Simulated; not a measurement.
With DFT-LDA with PAW potentials, Ta$_{5}$Si$_{3}$ in the tetragonal phase (I4/mcm; Si on 4a, Ta on 16l, Si on 8h, Ta on 4c) relaxes to a = 6.463 Å, c = 11.729 Å. Against the elements it lies at -0.66 eV/atom, with no fitted shifts.

Electronic character: metallic (no gap).

The bulk modulus is 237 GPa.

Measured, for comparison: ΔH_f (eV/atom) -0.39 [room temperature; 298 K; as given in Amanda Wang, Ryan Kingsbury, Matthew McDermott et al., Scientific Reports (2021), doi:10.1038/s41598-021-94550-5] against -0.66. The calculation is for a static lattice.

The workflow started from an entry of the Crystallography Open Database (COD). Its standing as an ambient phase is unchecked. Symmetry was held in the LDA relaxation; whether a distortion lowers the energy is not shown. The run is not spin-polarised. The references are the lowest solids computed at this level, not always the standard phases. Scalar-relativistic: spin–orbit coupling is off unless named, which matters more the heavier the elements.

Potentials: the later of the program's two PAW sets.
